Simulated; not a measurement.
# CHBS (triplet): correlated methods under varied settings

Aim: run CHBS (triplet) at one geometry under a spread of methods and options, and see what each costs and gives.

The runs use an electronic-structure code, Gaussian basis; the settings change from run to run.

26 further runs of the same task are left out: 11 that didn't finish, 15 set aside as unsound or not needed. Runs told in other sessions of the task aren't counted.

## 1. The system

The geometry is a PBE0/def2-TZVP stationary point (not a proven minimum).

4 atoms, charge 0, spin multiplicity 3.

Atoms are counted from 1 here; the program's logs count them from 0.

Bond lengths: B1–C2 1.415 Å, B1–S3 1.834 Å, C2–S3 1.766 Å, C2–H4 1.076 Å. Angles: C2–B1–S3 64.4°, B1–C2–S3 69.4°, B1–C2–H4 162.5°, S3–C2–H4 128.1°, B1–S3–C2 46.2°.

## 2. HF (UHF)/cc-pVDZ

Contents of in.yaml:

```yaml
crystal:
  periodic: [false, false, false]
  atoms:
    - {symbol: B, position_ang: [0.000000, -0.940798, 0.805566]}
    - {symbol: C, position_ang: [0.000000, 0.456437, 1.026812]}
    - {symbol: S, position_ang: [0.000000, 0.101630, -0.703595]}
    - {symbol: H, position_ang: [0.000000, 1.418810, 1.507124]}
basis:
  gaussian: {orbitals: cc-pVDZ}
magnetization: {spin_polarized: true, initial_magnetization: 2}
hamiltonian: {xc: hf}
accuracy: high
output: {orbitals: {seedname: orbitals}}
```

Launch:

```sh
dft run in.yaml --threads 1 --pin off --events-out ev --progress --plain --max-ram 2393MiB
```

The log of the run:

```text
Functional definition: HF
  name "HF"
  cite "Fock, Z. Phys. 61, 126 (1930) doi:10.1007/BF01340294"
  parent pbe
  exchange = exact_x
  correlation = 0
1129 factors; integrals over basis functions are off by at most 3.7e-9 eV
mean field evaluation 1: about -12530.6166 eV, gradient 1.3e1 eV
mean field evaluation 2: about -12530.7230 eV, gradient 1.3e1 eV
mean field evaluation 4: about -12532.2781 eV, gradient 2.9e0 eV
mean field evaluation 8: about -12532.4041 eV, gradient 2.0e-1 eV
mean field evaluation 16: about -12532.4059 eV, gradient 8.4e-7 eV
mean field -12532.40594602 eV, -460.5574237465 hartree, gradient 2.7e-8 eV, S^2 2.028015; 0 other end points of the search recorded, 0 dependent functions left out
reference -12532.40594602 eV, -460.5574237465 hartree; 15, 13 occupied and 36, 38 virtual orbitals, 1129 factors
Total energy: -12532.40594602 eV, -460.5574237465 hartree
```

It took 1 s on 1 thread of AMD EPYC 7B13, shared host.

From the report: ⟨S²⟩ of the determinant 2.028 (pure triplet: 2.00).

## 3. MP2 on ROHF/cc-pVDZ

Edit in.yaml of step 2 so:

```diff
@@ -9,5 +9,3 @@
   gaussian: {orbitals: cc-pVDZ}
-magnetization: {spin_polarized: true, initial_magnetization: 2}
-hamiltonian: {xc: hf}
-accuracy: high
-output: {orbitals: {seedname: orbitals}}
+magnetization: {spin_polarized: false, initial_magnetization: 2}
+correlation: {method: mp2, electrons: outside_noble_gas}
```

Launched as before.

The log of the run:

```text
Functional definition: HF
  name "HF"
  cite "Fock, Z. Phys. 61, 126 (1930) doi:10.1007/BF01340294"
  parent pbe
  exchange = exact_x
  correlation = 0
501 factors; integrals over basis functions are off by at most 1.2e-3 eV
mean field evaluation 1: about -12530.6558 eV, gradient 1.5e1 eV
mean field evaluation 2: about -12530.7856 eV, gradient 1.5e1 eV
mean field evaluation 4: about -12532.1208 eV, gradient 3.7e0 eV
mean field evaluation 8: about -12532.2070 eV, gradient 3.1e-1 eV
mean field evaluation 16: about -12532.2081 eV, gradient 2.9e-6 eV
mean field -12532.20810137 eV, -460.5501530895 hartree, gradient 2.9e-6 eV, S^2 2.000000; 0 other end points of the search recorded, 0 dependent functions left out
7 core orbitals not correlated: weight in the atoms' cores, before any rotation towards them, 1.000 or more for the frozen orbitals, at most 0.000 for the correlated occupied ones
reference -12532.20810137 eV, -460.5501530895 hartree; 8, 6 occupied and 36, 38 virtual orbitals, 501 factors
second order -8.46783134 eV of doubles, -0.10846100 eV of singles
Total energy: -12540.78439370 eV, -460.8653260197 hartree
```

Run time: 0.64 s. Hardware: 1 thread of AMD EPYC 7B13, shared host.

## 4. CASCI(4,4)/STO-3G

Edit in.yaml of step 3 so:

```diff
@@ -8,4 +8,7 @@
 basis:
-  gaussian: {orbitals: cc-pVDZ}
+  gaussian: {orbitals: STO-3G}
 magnetization: {spin_polarized: false, initial_magnetization: 2}
-correlation: {method: mp2, electrons: outside_noble_gas}
+hamiltonian: {pseudopotentials: {relativity: scalar}}
+correlation: {active_space: {window: {electrons: 4, orbitals: 4}, fixed_orbitals: true}}
+accuracy: high
+output: {forces: true}
```

Same command.

The log of the run:

```text
Functional definition: HF
  name "HF"
  cite "Fock, Z. Phys. 61, 126 (1930) doi:10.1007/BF01340294"
  parent pbe
  exchange = exact_x
  correlation = 0
366 factors; integrals over basis functions are off by at most 6.4e-9 eV
mean field evaluation 1: about -12413.0569 eV, gradient 1.3e1 eV
mean field evaluation 2: about -12413.1136 eV, gradient 1.3e1 eV
mean field evaluation 4: about -12414.6041 eV, gradient 2.4e0 eV
mean field evaluation 8: about -12414.6737 eV, gradient 1.7e-4 eV
mean field evaluation 16: about -12414.5859 eV, gradient 1.0e0 eV
mean field -12414.67285584 eV, -456.2308124846 hartree, gradient 8.6e-8 eV, S^2 2.000000; 2 other end points of the search recorded, 0 dependent functions left out
reference -12414.67285584 eV, -456.2308124846 hartree; 15, 13 occupied and 5, 7 virtual orbitals, 366 factors
state -12414.67774441 eV, -456.2309921361 hartree
the calculation of the forces begins
Total energy: -12414.67774441 eV, -456.2309921361 hartree
Relativity: scalar
Atom 0 at     0.000000    -0.940798     0.805566 Å, force     0.000000     1.217766    -0.339327 eV/Å
Atom 1 at     0.000000     0.456437     1.026812 Å, force    -0.000000    -0.721310    -0.991761 eV/Å
Atom 2 at     0.000000     0.101630    -0.703595 Å, force     0.000000    -0.345526     1.138144 eV/Å
Atom 3 at     0.000000     1.418810     1.507124 Å, force     0.000000    -0.150930     0.192944 eV/Å
Dipole moment:    -0.000000     0.006651     0.026349 e Å
```

It took 0.36 s on 1 thread of AMD EPYC 7B13, shared host.

From the report: 16 determinants; active occupations 2.00, 1.00, 1.00, 0.00.

## 5. CCSDT(Q)/B on ROHF/STO-3G

Contents of in.yaml:

```yaml
crystal:
  periodic: [false, false, false]
  atoms:
    - {symbol: B, position_ang: [0.000000, -0.940798, 0.805566]}
    - {symbol: C, position_ang: [0.000000, 0.456437, 1.026812]}
    - {symbol: S, position_ang: [0.000000, 0.101630, -0.703595]}
    - {symbol: H, position_ang: [0.000000, 1.418810, 1.507124]}
basis:
  gaussian: {orbitals: STO-3G, fitting: {mean_field: def2-universal-jkfit}, point_charges: [{charge: 0.50, position_ang: [4.437, 0.505, 0.758]}]}
magnetization: {spin_polarized: false, initial_magnetization: 2}
correlation: {method: ccsdt_q_b, electrons: outside_noble_gas}
```

Same command.

The log of the run:

```text
Functional definition: HF
  name "HF"
  cite "Fock, Z. Phys. 61, 126 (1930) doi:10.1007/BF01340294"
  parent pbe
  exchange = exact_x
  correlation = 0
296 factors; integrals over basis functions are off by at most 8.7e-3 eV
mean field evaluation 1: about -12390.0113 eV, gradient 1.2e1 eV
mean field evaluation 2: about -12391.1495 eV, gradient 7.8e0 eV
mean field evaluation 4: about -12391.5354 eV, gradient 4.2e-1 eV
mean field evaluation 8: about -12390.0114 eV, gradient 1.2e1 eV
mean field evaluation 16: about -12391.5286 eV, gradient 3.5e-1 eV
mean field -12391.53700324 eV, -455.3805855835 hartree, gradient 1.7e-6 eV, S^2 2.000000; 2 other end points of the search recorded, 0 dependent functions left out
7 core orbitals not correlated: weight in the atoms' cores, before any rotation towards them, 1.000 or more for the frozen orbitals, at most 0.000 for the correlated occupied ones
reference -12391.53700324 eV, -455.3805855835 hartree; 8, 6 occupied and 5, 7 virtual orbitals, 296 factors
second order -3.34761307 eV of doubles, -0.03963121 eV of singles
cycle   1  -3.75162434 eV  change   -3.6e-1 eV  update   9.4e-2
cycle   2  -4.04299139 eV  change   -2.9e-1 eV  update   4.2e-2
cycle   3  -4.22526929 eV  change   -1.8e-1 eV  update   2.6e-2
cycle   4  -4.25166230 eV  change   -2.6e-2 eV  update   1.1e-2
cycle   5  -4.25415070 eV  change   -2.5e-3 eV  update   5.5e-3
cycle   6  -4.25267757 eV  change    1.5e-3 eV  update   2.5e-3
cycle   7  -4.25238452 eV  change    2.9e-4 eV  update   1.1e-3
cycle   8  -4.25272769 eV  change   -3.4e-4 eV  update   5.5e-4
cycle   9  -4.25269894 eV  change    2.9e-5 eV  update   2.6e-4
cycle  10  -4.25255036 eV  change    1.5e-4 eV  update   1.3e-4
cycle  11  -4.25255931 eV  change   -8.9e-6 eV  update   6.0e-5
cycle  12  -4.25255232 eV  change    7.0e-6 eV  update   3.1e-5
cycle  13  -4.25257647 eV  change   -2.4e-5 eV  update   1.5e-5
cycle  14  -4.25258968 eV  change   -1.3e-5 eV  update   6.1e-6
cycle  15  -4.25259014 eV  change   -4.7e-7 eV  update   2.9e-6
cycle  16  -4.25258913 eV  change    1.0e-6 eV  update   1.4e-6
cycle  17  -4.25258720 eV  change    1.9e-6 eV  update   7.7e-7
cycle  18  -4.25258628 eV  change    9.1e-7 eV  update   4.0e-7
perturbative correction -0.01067604 eV, -0.0003923371 hartree
Total energy: -12395.80026555 eV, -455.5372575839 hartree
```

It took 1.1 s on 1 thread of AMD EPYC 7B13, shared host.

From the report: correlation -4.2633 eV; T1 0.025; largest double amplitude 0.09.

## 6. BCCD(T)/cc-pVDZ

Contents of in.yaml:

```yaml
crystal:
  periodic: [false, false, false]
  atoms:
    - {symbol: B, position_ang: [0.000000, -0.940798, 0.805566]}
    - {symbol: C, position_ang: [0.000000, 0.456437, 1.026812]}
    - {symbol: S, position_ang: [0.000000, 0.101630, -0.703595]}
    - {symbol: H, position_ang: [0.000000, 1.418810, 1.507124]}
basis:
  gaussian: {orbitals: cc-pVDZ}
magnetization: {spin_polarized: true, initial_magnetization: 2}
hamiltonian: {xc: {name: PBE0}}
correlation: {method: bccd_t, electrons: outside_noble_gas, diis_vectors: 1}
scf: {lower_state_search: off}
```

The command is unchanged.

The log of the run:

```text
Functional definition: PBE0
  name "PBE0"
  cite "Adamo & Barone, J. Chem. Phys. 110, 6158 (1999) doi:10.1063/1.478522"
  cite "Perdew, Burke & Ernzerhof, Phys. Rev. Lett. 77, 3865 (1996) doi:10.1103/PhysRevLett.77.3865"
  parent pbe
  parameter a = 0.25
  parameter kappa = 0.804
  parameter beta = 0.06672455060314922
  exchange = (1 - a)*pbe_x(kappa = kappa, mu = beta*pi^2/3) + a*exact_x
  correlation = pbe_c(beta = beta)
these checks for a lower state are left out or cut short: stability, starts, cluster_reference, orbital_swaps, neighbouring_geometries, increment
501 factors; integrals over basis functions are off by at most 1.2e-3 eV
mean field evaluation 1: about -12551.0927 eV, gradient 2.8e1 eV
mean field evaluation 2: about -12551.2776 eV, gradient 2.8e1 eV
mean field evaluation 4: about -12555.3053 eV, gradient 4.0e0 eV
mean field evaluation 8: about -12555.4199 eV, gradient 2.8e-1 eV
mean field evaluation 16: about -12555.4208 eV, gradient 7.5e-4 eV
mean field -12555.42080675 eV, -461.4032042781 hartree, gradient 4.7e-6 eV, S^2 2.006490; 0 other end points of the search recorded, 0 dependent functions left out
7 core orbitals not correlated: weight in the atoms' cores, before any rotation towards them, 1.000 or more for the frozen orbitals, at most 0.000 for the correlated occupied ones
reference -12532.06825886 eV, -460.5450139721 hartree; 8, 6 occupied and 36, 38 virtual orbitals, 501 factors
second order -8.72564806 eV of doubles, -0.20072695 eV of singles
cycle   1  -8.94781876 eV  change   -2.8e-2 eV  update   8.3e-2
cycle   2  -9.18755719 eV  change   -2.4e-1 eV  update   2.8e-2
cycle   3  -9.22494280 eV  change   -3.7e-2 eV  update   1.4e-2
cycle   4  -9.25379317 eV  change   -2.9e-2 eV  update   7.2e-3
cycle   5  -9.26012104 eV  change   -6.3e-3 eV  update   4.5e-3
cycle   6  -9.26356148 eV  change   -3.4e-3 eV  update   2.5e-3
cycle   7  -9.26364855 eV  change   -8.7e-5 eV  update   1.8e-3
cycle   8  -9.26490574 eV  change   -1.3e-3 eV  update   1.3e-3
cycle   9  -9.26496237 eV  change   -5.7e-5 eV  update   9.1e-4
cycle  10  -9.26542633 eV  change   -4.6e-4 eV  update   5.5e-4
cycle  11  -9.26529203 eV  change    1.3e-4 eV  update   4.2e-4
cycle  12  -9.26542141 eV  change   -1.3e-4 eV  update   3.1e-4
cycle  13  -9.26535727 eV  change    6.4e-5 eV  update   2.4e-4
cycle  14  -9.26546203 eV  change   -1.0e-4 eV  update   1.5e-4
cycle  15  -9.26541240 eV  change    5.0e-5 eV  update   1.1e-4
cycle  16  -9.26543783 eV  change   -2.5e-5 eV  update   8.3e-5
cycle  17  -9.26541741 eV  change    2.0e-5 eV  update   6.6e-5
cycle  18  -9.26544326 eV  change   -2.6e-5 eV  update   4.5e-5
cycle  19  -9.26542647 eV  change    1.7e-5 eV  update   3.1e-5
cycle  20  -9.26543431 eV  change   -7.8e-6 eV  update   2.3e-5
cycle  21  -9.26542927 eV  change    5.0e-6 eV  update   1.8e-5
cycle  22  -9.26543533 eV  change   -6.1e-6 eV  update   1.4e-5
perturbative correction -0.42993094 eV, -0.0157996706 hartree
Total energy: -12541.76362513 eV, -460.9013121107 hartree
Checks for a lower state left out: stability, starts, cluster_reference, orbital_swaps, neighbouring_geometries, increment
```

It took 3.1 s on 1 thread of AMD EPYC 7B13, shared host.

From the report: ⟨S²⟩ of the determinant 2.006 (pure triplet: 2.00); correlation -9.6954 eV; largest double amplitude 0.04.

## 7. The runs in one table

Where basis and cores are those of an earlier UCCSDT(Q)/cc-pVDZ run (-12541.8829 eV), and the records show the same count of frozen orbitals and kind of state, the miss against it is given; a blank cell means that this couldn't be shown.

```csv
level,correlated,functions,energy (eV),from UCCSDT(Q) (meV),time
HF (UHF)/cc-pVDZ,,51,-12532.4059,9476.9,1 s
MP2 on ROHF/cc-pVDZ,outside noble gas,51,-12540.7844,1098.5,0.64 s
"CASCI(4,4)/STO-3G (relativity set)",,20,-12414.6777,,0.36 s
CCSDT(Q)/B on ROHF/STO-3G (beside a point charge),outside noble gas,20,-12395.8003,,1.1 s
BCCD(T)/cc-pVDZ (on PBE0 orbitals),outside noble gas,51,-12541.7636,119.2,3.1 s
```

## 8. Results

```
quantity                                       value
    runs                                           5
quickest  CASCI(4,4)/STO-3G (relativity set), 0.36 s
 slowest   BCCD(T)/cc-pVDZ (on PBE0 orbitals), 3.1 s
```

What this shows: Total energies in different bases, with other cores or another treatment of relativity can't be set against each other. BCCD(T)/cc-pVDZ (on PBE0 orbitals) took 9 times as long as CASCI(4,4)/STO-3G (relativity set); the jobs differ in more than the method. Among the correlated runs with a miss given, it spans +119 to +1098 meV. Hartree-Fock, CASSCF and CASCI lack dynamic correlation by design. Cores frozen from Kohn-Sham orbitals shift the total energy.
